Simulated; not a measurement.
**NH2O (doublet): correlated methods under varied settings**

What do other methods and options give for NH2O (doublet) at this geometry, and how long do they take?

Program: an electronic-structure code, Gaussian basis. Level of theory: the settings change from run to run. These are calculated values, not measurements.

18 further runs of the same task are left out: 9 that didn't finish, 9 set aside as unsound or not needed.

## (1) What is computed

The geometry is a PBE0/def2-TZVP stationary point (not a proven minimum).

4 atoms, charge 0, spin multiplicity 2.

Atoms are counted from 1 here; the program's logs count them from 0.

Bond lengths: N1–O2 1.262 Å, N1–H3 1.014 Å, N1–H4 1.014 Å. Angles: O2–N1–H3 120.2°, O2–N1–H4 120.2°, H3–N1–H4 119.6°.

## (2) NEVPT2(5,3)/cc-pVDZ

Input file in.yaml:

```yaml
crystal:
  periodic: [false, false, false]
  atoms:
    - {symbol: N, position_ang: [0.000000, 0.000000, 0.598418]}
    - {symbol: O, position_ang: [0.000000, 0.000000, -0.663532]}
    - {symbol: H, position_ang: [0.000000, 0.876220, 1.108323]}
    - {symbol: H, position_ang: [0.000000, -0.876220, 1.108323]}
basis:
  gaussian: {orbitals: cc-pVDZ}
magnetization: {spin_polarized: false, initial_magnetization: 1}
correlation: {method: sc_nevpt2, electrons: outside_noble_gas, active_space: {window: {electrons: 5, orbitals: 3}, states: [{multiplicity: 2, weights: [0.5, 1]}], root: 1}}
```

Command:

```bash
> dft run in.yaml --threads 1 --pin off --events-out ev --progress --plain --max-ram 2393MiB
```

The log of the run:

```text
Functional definition: HF
  name "HF"
  cite "Fock, Z. Phys. 61, 126 (1930) doi:10.1007/BF01340294"
  parent pbe
  exchange = exact_x
  correlation = 0
678 factors; integrals over basis functions are off by at most 1.5e-7 eV
mean field evaluation 1: about -3546.5611 eV, gradient 2.5e1 eV
mean field evaluation 2: about -3546.6344 eV, gradient 2.5e1 eV
mean field evaluation 4: about -3548.1566 eV, gradient 2.2e0 eV
mean field evaluation 8: about -3548.2875 eV, gradient 1.0e0 eV
mean field evaluation 16: about -3548.3004 eV, gradient 5.1e-6 eV
mean field -3548.30035414 eV, -130.3976328903 hartree, gradient 5.1e-6 eV, S^2 0.750000; 0 other end points of the search recorded, 0 dependent functions left out
reference -3548.30035414 eV, -130.3976328903 hartree; 9, 8 occupied and 29, 30 virtual orbitals, 678 factors
state -3548.19021053 eV, -130.3935851872 hartree
state -3546.21823570 eV, -130.3211164490 hartree
state -3548.19021053 eV, -130.3935851872 hartree; corrected -3557.38015165 eV, -130.7313092944 hartree
state -3546.21823570 eV, -130.3211164490 hartree; corrected -3554.61686485 eV, -130.6297603773 hartree
WARN: 1 active orbitals are nearly empty or full. The corrections depend on them more than the energy does, and are more stable in an active space without them
Total energy: -3554.61686485 eV, -130.6297603773 hartree
```

Run time: 0.84 s. Hardware: 1 thread of Intel Xeon Platinum 8259CL at 2.50GHz, shared host.

From the report: 2 determinants; active occupations (of the averaged states) 2.00, 1.67, 1.33. The report marks this result as in doubt.

## (3) MRCISD+Q(relaxed)(5,5)/STO-3G

Input file in.yaml:

```yaml
crystal:
  periodic: [false, false, false]
  atoms:
    - {symbol: N, position_ang: [0.000000, 0.000000, 0.598418]}
    - {symbol: O, position_ang: [0.000000, 0.000000, -0.663532]}
    - {symbol: H, position_ang: [0.000000, 0.876220, 1.108323]}
    - {symbol: H, position_ang: [0.000000, -0.876220, 1.108323]}
basis:
  gaussian: {orbitals: STO-3G}
magnetization: {spin_polarized: false, initial_magnetization: 1}
correlation: {method: fic_mrcisd_q_relaxed, electrons: outside_noble_gas, active_space: {window: {electrons: 5, orbitals: 5}}}
accuracy: high
```

Same command.

The log of the run:

```text
Functional definition: HF
  name "HF"
  cite "Fock, Z. Phys. 61, 126 (1930) doi:10.1007/BF01340294"
  parent pbe
  exchange = exact_x
  correlation = 0
188 factors; integrals over basis functions are off by at most 2.2e-8 eV
mean field evaluation 1: about -3497.7162 eV, gradient 2.5e1 eV
mean field evaluation 2: about -3497.8227 eV, gradient 2.5e1 eV
mean field evaluation 4: about -3501.0851 eV, gradient 4.3e0 eV
mean field evaluation 8: about -3501.2704 eV, gradient 5.7e-2 eV
mean field evaluation 16: about -3499.3780 eV, gradient 5.1e-3 eV
mean field -3501.27042866 eV, -128.6693150069 hartree, gradient 1.1e-8 eV, S^2 0.750000; 3 other end points of the search recorded, 0 dependent functions left out
reference -3501.27042866 eV, -128.6693150069 hartree; 9, 8 occupied and 3, 4 virtual orbitals, 188 factors
state -3502.24369751 eV, -128.7050819773 hartree
contracted CI cycle   1: correlation 0.00000000 eV, 0.0000000000 hartree, residual 8.82e0 eV
contracted CI cycle   2: correlation -1.31620574 eV, -0.0483696686 hartree, residual 2.25e0 eV
contracted CI cycle   3: correlation -1.40641289 eV, -0.0516847202 hartree, residual 8.45e-1 eV
contracted CI cycle   4: correlation -1.41831331 eV, -0.0521220529 hartree, residual 3.70e-1 eV
contracted CI cycle   5: correlation -1.42109462 eV, -0.0522242640 hartree, residual 1.58e-1 eV
contracted CI cycle   6: correlation -1.42158983 eV, -0.0522424626 hartree, residual 5.66e-2 eV
contracted CI cycle   7: correlation -1.42164919 eV, -0.0522446441 hartree, residual 1.93e-2 eV
contracted CI cycle   8: correlation -1.42165576 eV, -0.0522448855 hartree, residual 5.75e-3 eV
contracted CI cycle   9: correlation -1.42165638 eV, -0.0522449082 hartree, residual 2.25e-3 eV
contracted CI cycle  10: correlation -1.42165647 eV, -0.0522449115 hartree, residual 8.50e-4 eV
contracted CI cycle  11: correlation -1.42165648 eV, -0.0522449120 hartree, residual 3.74e-4 eV
contracted CI cycle  12: correlation -1.42165648 eV, -0.0522449121 hartree, residual 1.53e-4 eV
contracted CI cycle  13: correlation -1.42165648 eV, -0.0522449121 hartree, residual 5.52e-5 eV
contracted CI cycle  14: correlation -1.42165648 eV, -0.0522449121 hartree, residual 1.80e-5 eV
state -3502.24369751 eV, -128.7050819773 hartree; corrected -3503.70771278 eV, -128.7588835461 hartree
state -3502.19182835 eV, -128.7031758211 hartree
contracted CI cycle   1: correlation 0.00000000 eV, 0.0000000000 hartree, residual 8.96e0 eV
contracted CI cycle   2: correlation -1.30118810 eV, -0.0478177808 hartree, residual 1.98e0 eV
contracted CI cycle   3: correlation -1.43139893 eV, -0.0526029403 hartree, residual 1.03e0 eV
contracted CI cycle   4: correlation -1.45773742 eV, -0.0535708620 hartree, residual 5.82e-1 eV
contracted CI cycle   5: correlation -1.46479357 eV, -0.0538301708 hartree, residual 2.44e-1 eV
contracted CI cycle   6: correlation -1.46597988 eV, -0.0538737670 hartree, residual 7.22e-2 eV
contracted CI cycle   7: correlation -1.46607176 eV, -0.0538771436 hartree, residual 2.12e-2 eV
contracted CI cycle   8: correlation -1.46608036 eV, -0.0538774596 hartree, residual 8.52e-3 eV
contracted CI cycle   9: correlation -1.46608192 eV, -0.0538775167 hartree, residual 3.58e-3 eV
contracted CI cycle  10: correlation -1.46608218 eV, -0.0538775264 hartree, residual 1.28e-3 eV
contracted CI cycle  11: correlation -1.46608221 eV, -0.0538775276 hartree, residual 4.36e-4 eV
contracted CI cycle  12: correlation -1.46608222 eV, -0.0538775278 hartree, residual 1.60e-4 eV
contracted CI cycle  13: correlation -1.46608222 eV, -0.0538775278 hartree, residual 5.70e-5 eV
contracted CI cycle  14: correlation -1.46608222 eV, -0.0538775278 hartree, residual 2.30e-5 eV
contracted CI cycle  15: correlation -1.46608222 eV, -0.0538775278 hartree, residual 8.93e-6 eV
state -3502.19182835 eV, -128.7031758211 hartree; corrected -3503.71708711 eV, -128.7592280465 hartree
state -3502.19182835 eV, -128.7031758211 hartree; corrected -3503.71708711 eV, -128.7592280465 hartree
the orbitals are reached from a further start. From the first start the search ends at -3502.24368811 eV, -128.7050816321 hartree
WARN: the results are in doubt because another end's mean lies 0.052 eV lower, and its corrected mean 0.009 eV higher
Total energy: -3503.71708711 eV, -128.7592280465 hartree
In doubt: another end's mean lies 0.052 eV lower, and its corrected mean 0.009 eV higher
```

Run time: 2 s. Hardware: 1 thread of Intel Xeon Platinum 8259CL at 2.50GHz, shared host.

From the report: 28 determinants; active occupations 1.99, 1.98, 1.00, 0.02, 0.02. Mind the lines of doubt at the end of the log.

## (4) CISD/6-31++G**

Changes to in.yaml since step 3:

```diff
@@ -8,5 +8,6 @@
 basis:
-  gaussian: {orbitals: STO-3G}
+  gaussian: {orbitals: "6-31++G**"}
 magnetization: {spin_polarized: false, initial_magnetization: 1}
-correlation: {method: fic_mrcisd_q_relaxed, electrons: outside_noble_gas, active_space: {window: {electrons: 5, orbitals: 5}}}
+correlation: {active_space: {ras: {orbitals: [8, 1, 41], electrons: 17, max_holes: 2, max_particles: 2}, fixed_orbitals: true}}
 accuracy: high
+output: {forces: true}
```

The command is unchanged.

The log of the run, cut to the lines that bear on the results:

```text
Functional definition: HF
  name "HF"
  cite "Fock, Z. Phys. 61, 126 (1930) doi:10.1007/BF01340294"
  parent pbe
[...]
983 factors; integrals over basis functions are off by at most 3.4e-9 eV
[...]
mean field -3548.24822991 eV, -130.3957173600 hartree, gradient 3.5e-8 eV, S^2 0.750000; 0 other end points of the search recorded, 0 dependent functions left out
reference -3548.24822991 eV, -130.3957173600 hartree; 9, 8 occupied and 41, 42 virtual orbitals, 983 factors
state -3557.49222296 eV, -130.7354278389 hartree
[...]
Total energy: -3557.49222296 eV, -130.7354278389 hartree
Atom 0 at     0.000000     0.000000     0.598418 Å, force     0.000000    -0.000000     1.025070 eV/Å
Atom 1 at     0.000000     0.000000    -0.663532 Å, force    -0.000000     0.000000    -0.598748 eV/Å
Atom 2 at     0.000000     0.876220     1.108323 Å, force     0.000000    -0.280871    -0.213161 eV/Å
Atom 3 at     0.000000    -0.876220     1.108323 Å, force    -0.000000     0.280871    -0.213161 eV/Å
Dipole moment:     0.000000     0.000000     0.680533 e Å
```

Run time: 39 s. Hardware: 1 thread of Intel Xeon Platinum 8259CL at 2.50GHz, shared host; peak memory 0.33 GiB.

From the report: 78,621 determinants.

## (5) CCSDT(Q)/B on ROHF/6-31G

Changes to in.yaml since step 4:

```diff
@@ -8,6 +8,5 @@
 basis:
-  gaussian: {orbitals: "6-31++G**"}
+  gaussian: {orbitals: 6-31G}
 magnetization: {spin_polarized: false, initial_magnetization: 1}
-correlation: {active_space: {ras: {orbitals: [8, 1, 41], electrons: 17, max_holes: 2, max_particles: 2}, fixed_orbitals: true}}
-accuracy: high
+correlation: {method: ccsdt_q_b, electrons: valence}
 output: {forces: true}
```

The command is unchanged.

The log of the run, cut to the lines that bear on the results:

```text
Functional definition: HF
  name "HF"
  cite "Fock, Z. Phys. 61, 126 (1930) doi:10.1007/BF01340294"
  parent pbe
[...]
457 factors; integrals over basis functions are off by at most 4.3e-8 eV
[...]
mean field -3546.59315007 eV, -130.3348942979 hartree, gradient 8.6e-6 eV, S^2 0.750000; 1 other end points of the search recorded, 0 dependent functions left out
determinant -3546.59315007 eV, -130.3348942979 hartree, with singles and doubles -3552.87064335 eV, -130.5655879209 hartree
determinant -3544.65911780 eV, -130.2638199229 hartree, with singles and doubles -3550.23198477 eV, -130.4686190066 hartree
2 core orbitals not correlated: weight in the atoms' cores, before any rotation towards them, 1.000 or more for the frozen orbitals, at most 0.000 for the correlated occupied ones
reference -3546.59315007 eV, -130.3348942979 hartree; 7, 6 occupied and 13, 14 virtual orbitals, 457 factors
second order -5.75633279 eV of doubles, -0.07438607 eV of singles
cycle   1  -5.93576972 eV  change   -1.0e-1 eV  update   7.8e-2
[...]
cycle  16  -6.40357026 eV  change    4.2e-7 eV  update   3.2e-7
perturbative correction -0.02356891 eV, -0.0008661414 hartree
[...]
Total energy: -3553.02028924 eV, -130.5710873060 hartree
Atom 0 at     0.000000     0.000000     0.598418 Å, force     0.000000    -0.000000     3.791101 eV/Å
Atom 1 at     0.000000     0.000000    -0.663532 Å, force     0.000000     0.000000    -4.257329 eV/Å
Atom 2 at     0.000000     0.876220     1.108323 Å, force     0.000000     0.127767     0.233114 eV/Å
Atom 3 at     0.000000    -0.876220     1.108323 Å, force     0.000000    -0.127767     0.233114 eV/Å
Dipole moment:     0.000000    -0.000000     0.689682 e Å
```

Wall time 43 s (1 thread of Intel Xeon Platinum 8259CL at 2.50GHz, shared host); peak memory 0.44 GiB.

From the report: correlation -6.4271 eV; T1 0.030; largest double amplitude 0.06.

## (6) The runs in one table

 † marks a result that the program doubts.

| level | correlated | functions | energy (eV) | time |
| --- | --- | --- | --- | --- |
| NEVPT2(5,3)/cc-pVDZ (excited root 1 of an average) † | outside noble gas | 38 | -3554.6169 | 0.84 s |
| MRCISD+Q(relaxed)(5,5)/STO-3G † | outside noble gas | 12 | -3503.7171 | 2 s |
| CISD/6-31++G** | all | 50 | -3557.4922 | 39 s |
| CCSDT(Q)/B on ROHF/6-31G | valence | 22 | -3553.0203 | 43 s |

## (7) Results

| quantity | value |
| --- | --- |
| runs | 4 |
| quickest | NEVPT2(5,3)/cc-pVDZ (excited root 1 of an average) †, 0.84 s |
| slowest | CCSDT(Q)/B on ROHF/6-31G, 43 s |

What this shows: Total energies in different bases, with other cores or another treatment of relativity can't be set against each other. CCSDT(Q)/B on ROHF/6-31G took 51 times as long as NEVPT2(5,3)/cc-pVDZ (excited root 1 of an average) †; the jobs differ in more than the method.
